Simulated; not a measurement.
# PH4+ (singlet): correlated methods under varied settings at scale of all distances = 0.893

Aim: run PH4+ (singlet) at one geometry under a spread of methods and options, and see what each costs and gives.

Computed with an electronic-structure code, Gaussian basis. Level: the settings change from run to run.

15 further runs of the same task are left out: 4 for a known fault of the program, 8 that didn't finish, 3 set aside as unsound or not needed.

## 1. The geometry

The geometry derives from a PBE0/def2-TZVP stationary point (not a proven minimum). All distances are scaled together.

5 atoms, charge 1, spin multiplicity 1.

Atoms are counted from 1 here; the program's logs count them from 0.

Bond lengths: P1–H2 1.251 Å, P1–H3 1.251 Å, P1–H4 1.251 Å, P1–H5 1.251 Å. Angles: H2–P1–H3 109.5°, H2–P1–H4 109.5°, H2–P1–H5 109.5°, H3–P1–H4 109.5°, H3–P1–H5 109.5°, H4–P1–H5 109.5°.

## 2. BCCD(T) on RHF/6-31G

in.yaml reads:

```yaml
crystal:
  periodic: [false, false, false]
  atoms:
    - {symbol: P, position_ang: [0.000000, 0.000000, 0.000000]}
    - {symbol: H, position_ang: [0.720805, 0.723583, 0.721991]}
    - {symbol: H, position_ang: [-0.724204, -0.719917, 0.722255]}
    - {symbol: H, position_ang: [-0.720046, 0.720667, -0.725655]}
    - {symbol: H, position_ang: [0.723445, -0.724333, -0.718591]}
basis:
  gaussian: {orbitals: 6-31G}
total_charge: 1
magnetization: {spin_polarized: false}
correlation: {method: bccd_t, electrons: all}
output: {forces: true}
```

Command:

```console
> dft run in.yaml --threads 1 --pin off --events-out ev --progress --plain --max-ram 2393MiB
```

The program printed, cut to the lines that bear on the results:

```text
Functional definition: HF
  name "HF"
  cite "Fock, Z. Phys. 61, 126 (1930) doi:10.1007/BF01340294"
  parent pbe
[...]
268 factors; integrals over basis functions are off by at most 1.5e-4 eV
[...]
mean field -9323.89824605 eV, -342.6469405772 hartree, gradient 2.6e-6 eV, S^2 0.000000; 0 other end points of the search recorded, 0 dependent functions left out
reference -9323.89824605 eV, -342.6469405772 hartree; 9, 9 occupied and 12, 12 virtual orbitals, 268 factors
second order -1.72010596 eV of doubles, -0.00000000 eV of singles
cycle   1  -2.09820135 eV  change   -3.8e-1 eV  update   4.2e-2
[...]
cycle   6  -2.26083050 eV  change    7.0e-6 eV  update   1.5e-5
perturbative correction -0.01913527 eV, -0.0007032082 hartree
[...]
Total energy: -9326.17821182 eV, -342.7307277739 hartree
Atom 0 at     0.000000     0.000000     0.000000 Å, force    -0.000000     0.000000     0.000012 eV/Å
Atom 1 at     0.720805     0.723583     0.721991 Å, force     3.288706     3.301378     3.294116 eV/Å
Atom 2 at    -0.724204    -0.719917     0.722255 Å, force    -3.304212    -3.284652     3.295319 eV/Å
Atom 3 at    -0.720046     0.720667    -0.725655 Å, force    -3.285250     3.288081    -3.310840 eV/Å
Atom 4 at     0.723445    -0.724333    -0.718591 Å, force     3.300756    -3.304807    -3.278608 eV/Å
Dipole moment:    -0.000000     0.000000     0.000000 e Å
```

It took 1.3 s on 1 thread of Arm Neoverse V2, shared host.

From the report: correlation -2.2800 eV; largest double amplitude 0.04.

## 3. CCSDT(Q)/B on RHF/6-31G

in.yaml, as its differences from that of step 2:

```diff
@@ -12,3 +12,2 @@
 magnetization: {spin_polarized: false}
-correlation: {method: bccd_t, electrons: all}
-output: {forces: true}
+correlation: {method: ccsdt_q_b, electrons: valence}
```

The command is unchanged.

The program printed, cut to the lines that bear on the results:

```text
Functional definition: HF
  name "HF"
  cite "Fock, Z. Phys. 61, 126 (1930) doi:10.1007/BF01340294"
  parent pbe
[...]
449 factors; integrals over basis functions are off by at most 1.0e-7 eV
[...]
mean field -9323.89840599 eV, -342.6469464549 hartree, gradient 2.7e-6 eV, S^2 0.000000; 0 other end points of the search recorded, 0 dependent functions left out
5 core orbitals not correlated: weight in the atoms' cores, before any rotation towards them, 1.000 or more for the frozen orbitals, at most 0.000 for the correlated occupied ones
reference -9323.89840599 eV, -342.6469464549 hartree; 4, 4 occupied and 12, 12 virtual orbitals, 449 factors
second order -1.62896954 eV of doubles, -0.00000000 eV of singles
cycle   1  -2.01382238 eV  change   -3.8e-1 eV  update   4.3e-2
[...]
cycle   9  -2.19797055 eV  change    2.2e-7 eV  update   2.0e-7
perturbative correction -0.00014727 eV, -0.0000054120 hartree
Total energy: -9326.09652381 eV, -342.7277257946 hartree
```

Wall time 1.3 s (1 thread of Arm Neoverse V2, shared host).

From the report: correlation -2.1981 eV; T1 0.004; largest double amplitude 0.04.

## 4. CASSCF(4,2)/6-31G

in.yaml, as its differences from that of step 3:

```diff
@@ -11,3 +11,2 @@
 total_charge: 1
-magnetization: {spin_polarized: false}
-correlation: {method: ccsdt_q_b, electrons: valence}
+correlation: {active_space: {window: {electrons: 4, orbitals: 2}}}
```

The command is unchanged.

The program printed:

```text
Functional definition: HF
  name "HF"
  cite "Fock, Z. Phys. 61, 126 (1930) doi:10.1007/BF01340294"
  parent pbe
  exchange = exact_x
  correlation = 0
268 factors; integrals over basis functions are off by at most 1.5e-4 eV
mean field evaluation 1: about -9323.4269 eV, gradient 1.1e1 eV
mean field evaluation 2: about -9323.4308 eV, gradient 1.1e1 eV
mean field evaluation 4: about -9323.8974 eV, gradient 4.0e-1 eV
mean field evaluation 8: about -9323.8982 eV, gradient 7.4e-7 eV
mean field -9323.89824605 eV, -342.6469405772 hartree, gradient 2.6e-6 eV, S^2 0.000000; 0 other end points of the search recorded, 0 dependent functions left out
reference -9323.89824605 eV, -342.6469405772 hartree; 9, 9 occupied and 12, 12 virtual orbitals, 268 factors
state -9323.89824605 eV, -342.6469405772 hartree
Total energy: -9323.89824605 eV, -342.6469405772 hartree
```

Run time: 0.15 s. Hardware: 1 thread of Arm Neoverse V2, shared host.

From the report: 1 determinant; active occupations 2.00, 2.00. With so small a space the active step adds no correlation: the energy is the mean field's.

## 5. BCCD(T) on RHF/def2-mTZVP

in.yaml, as its differences from that of step 4:

```diff
@@ -9,4 +9,6 @@
 basis:
-  gaussian: {orbitals: 6-31G}
+  gaussian: {orbitals: def2-mTZVP}
 total_charge: 1
-correlation: {active_space: {window: {electrons: 4, orbitals: 2}}}
+magnetization: {spin_polarized: false}
+hamiltonian: {pseudopotentials: {relativity: none}}
+correlation: {method: bccd_t, electrons: all}
```

Launched as before.

The program printed, cut to the lines that bear on the results:

```text
Functional definition: HF
  name "HF"
  cite "Fock, Z. Phys. 61, 126 (1930) doi:10.1007/BF01340294"
  parent pbe
[...]
321 factors; integrals over basis functions are off by at most 6.4e-4 eV
[...]
mean field -9326.37675531 eV, -342.7380241125 hartree, gradient 8.2e-6 eV, S^2 0.000000; 0 other end points of the search recorded, 0 dependent functions left out
reference -9326.37675531 eV, -342.7380241125 hartree; 9, 9 occupied and 25, 25 virtual orbitals, 321 factors
second order -3.51935115 eV of doubles, -0.00000000 eV of singles
cycle   1  -3.96933838 eV  change   -4.5e-1 eV  update   4.7e-2
[...]
cycle   7  -4.13577389 eV  change   -3.1e-6 eV  update   5.2e-6
perturbative correction -0.07805088 eV, -0.0028683170 hartree
Total energy: -9330.59058008 eV, -342.8928793164 hartree
```

Run time: 0.33 s. Hardware: 1 thread of Arm Neoverse V2, shared host.

From the report: correlation -4.2138 eV; largest double amplitude 0.03.

## 6. BCCD/6-31G

in.yaml, as its differences from that of step 5:

```diff
@@ -9,6 +9,8 @@
 basis:
-  gaussian: {orbitals: def2-mTZVP}
+  gaussian: {orbitals: 6-31G}
 total_charge: 1
-magnetization: {spin_polarized: false}
-hamiltonian: {pseudopotentials: {relativity: none}}
-correlation: {method: bccd_t, electrons: all}
+magnetization: {spin_polarized: true, initial_magnetization: 0}
+hamiltonian: {xc: {name: B3LYP}}
+correlation: {method: bccd, electrons: outside_noble_gas}
+scf: {omitted_lower_state_checks: [cluster_reference]}
+output: {forces: true}
```

Same command.

The program printed, cut to the lines that bear on the results:

```text
Functional definition: B3LYP
  name "B3LYP"
  cite "Stephens, Devlin, Chabalowski & Frisch, J. Phys. Chem. 98, 11623 (1994) doi:10.1021/j100096a001"
  cite "Becke, Phys. Rev. A 38, 3098 (1988) doi:10.1103/PhysRevA.38.3098"
  cite "Lee, Yang & Parr, Phys. Rev. B 37, 785 (1988) doi:10.1103/PhysRevB.37.785"
  cite "Vosko, Wilk & Nusair, Can. J. Phys. 58, 1200 (1980) doi:10.1139/p80-159"
[...]
268 factors; integrals over basis functions are off by at most 1.5e-4 eV
[...]
mean field -9342.96765110 eV, -343.3477282870 hartree, gradient 1.4e-6 eV, S^2 0.000000; 0 other end points of the search recorded, 0 dependent functions left out
5 core orbitals not correlated: weight in the atoms' cores, before any rotation towards them, 1.000 or more for the frozen orbitals, at most 0.000 for the correlated occupied ones
reference -9323.79916459 eV, -342.6432994005 hartree; 4, 4 occupied and 12, 12 virtual orbitals, 268 factors
second order -1.64465705 eV of doubles, -0.04460611 eV of singles
cycle   1  -2.07211004 eV  change   -3.9e-1 eV  update   4.1e-2
[...]
cycle   7  -2.23024218 eV  change   -5.1e-6 eV  update   2.9e-6
[...]
Total energy: -9326.02940676 eV, -342.7252592887 hartree
Atom 0 at     0.000000     0.000000     0.000000 Å, force    -0.000000     0.000000     0.000012 eV/Å
Atom 1 at     0.720805     0.723583     0.721991 Å, force     3.281970     3.294616     3.287369 eV/Å
Atom 2 at    -0.724204    -0.719917     0.722255 Å, force    -3.297444    -3.277924     3.288569 eV/Å
Atom 3 at    -0.720046     0.720667    -0.725655 Å, force    -3.278521     3.281346    -3.304058 eV/Å
Atom 4 at     0.723445    -0.724333    -0.718591 Å, force     3.293995    -3.298038    -3.271892 eV/Å
Dipole moment:    -0.000000     0.000000     0.000000 e Å
Checks for a lower state left out: cluster_reference
```

Run time: 1.9 s. Hardware: 1 thread of Arm Neoverse V2, shared host.

From the report: ⟨S²⟩ of the determinant 0.000 (pure singlet: 0.00); correlation -2.2302 eV; largest double amplitude 0.04.

## 7. CCSD(T) on RHF/cc-pVTZ

in.yaml, as its differences from that of step 6:

```diff
@@ -9,7 +9,6 @@
 basis:
-  gaussian: {orbitals: 6-31G}
+  gaussian: {orbitals: cc-pVTZ, fitting: {mean_field: def2-universal-jkfit}}
 total_charge: 1
-magnetization: {spin_polarized: true, initial_magnetization: 0}
-hamiltonian: {xc: {name: B3LYP}}
-correlation: {method: bccd, electrons: outside_noble_gas}
+magnetization: {spin_polarized: false}
+correlation: {method: ccsd_t, electrons: valence, diis_vectors: 2}
 scf: {omitted_lower_state_checks: [cluster_reference]}
```

Same command.

The program printed, cut to the lines that bear on the results:

```text
Functional definition: HF
  name "HF"
  cite "Fock, Z. Phys. 61, 126 (1930) doi:10.1007/BF01340294"
  parent pbe
[...]
200 factors; integrals over basis functions are off by at most 9.5e-1 eV
[...]
mean field -9327.03000229 eV, -342.7620304961 hartree, gradient 9.4e-7 eV, S^2 0.000000; 0 other end points of the search recorded, 0 dependent functions left out
5 core orbitals not correlated: weight in the atoms' cores, before any rotation towards them, 1.000 or more for the frozen orbitals, at most 0.000 for the correlated occupied ones
reference -9327.03000229 eV, -342.7620304961 hartree; 4, 4 occupied and 81, 81 virtual orbitals, 200 factors
second order -4.28634383 eV of doubles, -0.00000000 eV of singles
cycle   1  -4.89458548 eV  change   -6.1e-1 eV  update   4.8e-2
[...]
cycle   9  -5.08554094 eV  change    5.0e-6 eV  update   2.7e-6
perturbative correction -0.11831825 eV, -0.0043481156 hartree
[...]
Total energy: -9332.23386149 eV, -342.9532687943 hartree
Atom 0 at     0.000000     0.000000     0.000000 Å, force    -0.000000     0.000000     0.000011 eV/Å
Atom 1 at     0.720805     0.723583     0.721991 Å, force     2.871583     2.882647     2.876307 eV/Å
Atom 2 at    -0.724204    -0.719917     0.722255 Å, force    -2.885122    -2.868043     2.877357 eV/Å
Atom 3 at    -0.720046     0.720667    -0.725655 Å, force    -2.868566     2.871038    -2.890910 eV/Å
Atom 4 at     0.723445    -0.724333    -0.718591 Å, force     2.882105    -2.885642    -2.862765 eV/Å
Dipole moment:     0.000000    -0.000000     0.000000 e Å
Checks for a lower state left out: cluster_reference
```

Run time: 3.5 s. Hardware: 1 thread of Arm Neoverse V2, shared host.

From the report: correlation -5.2039 eV; T1 0.011; largest double amplitude 0.03.

## 8. The runs in one table

Where basis and cores are those of an earlier FCI/6-31G run (-9326.0965 eV), and the state is the same kind, the miss against it is given.

| level | correlated | functions | energy (eV) | from FCI (meV) | time |
| --- | --- | --- | --- | --- | --- |
| BCCD(T) on RHF/6-31G | all | 21 | -9326.1782 |  | 1.3 s |
| CCSDT(Q)/B on RHF/6-31G | valence | 21 | -9326.0965 | 0.0 | 1.3 s |
| CASSCF(4,2)/6-31G |  | 21 | -9323.8982 | 2198.3 | 0.15 s |
| BCCD(T) on RHF/def2-mTZVP | all | 34 | -9330.5906 |  | 0.33 s |
| BCCD/6-31G (on B3LYP orbitals) | outside noble gas | 21 | -9326.0294 | 67.1 | 1.9 s |
| CCSD(T) on RHF/cc-pVTZ | valence | 90 | -9332.2339 |  | 3.5 s |

## 9. What came out

```
quantity                          value
    runs                              6
quickest      CASSCF(4,2)/6-31G, 0.15 s
 slowest  CCSD(T) on RHF/cc-pVTZ, 3.5 s
```

In words: Total energies in different bases, with other cores or another treatment of relativity can't be set against each other. CCSD(T) on RHF/cc-pVTZ took 23 times as long as CASSCF(4,2)/6-31G; the jobs differ in more than the method. Among the correlated runs with a miss given, it spans +0 to +67 meV. Hartree-Fock, CASSCF and CASCI lack dynamic correlation by design. Cores frozen from Kohn-Sham orbitals shift the total energy.
